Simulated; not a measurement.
With r²SCAN (plane waves, PAW), SiNi3 in the Cu3Au type structure (Pm-3m) relaxes to a = 3.464 Å. Si has 12 nearest neighbours from 2.45 Å (cuboctahedral); Ni has 12 nearest neighbours from 2.45 Å (cuboctahedral). Against the elements it lies at -0.44 eV/atom, with no fitted shifts.

Electronic character: metallic (no gap).

The bulk modulus is 240 GPa. Bader charges are Si +0.46, Ni -0.15 e.

Measured, for comparison: a (Å) 3.510 [temperature not stated; as given in Metallic Nickel Silicides: Experiments and Theory for NiSi and First Principles Calculations for Other Phases, arXiv:1602.05840] against 3.464. The calculation is for a static lattice.

The cell was relaxed with r²SCAN under the symmetry of its start. The run is not spin-polarised. The references are the lowest solids computed at this level, not always the standard phases.

Potentials: the later of the program's two PAW sets.
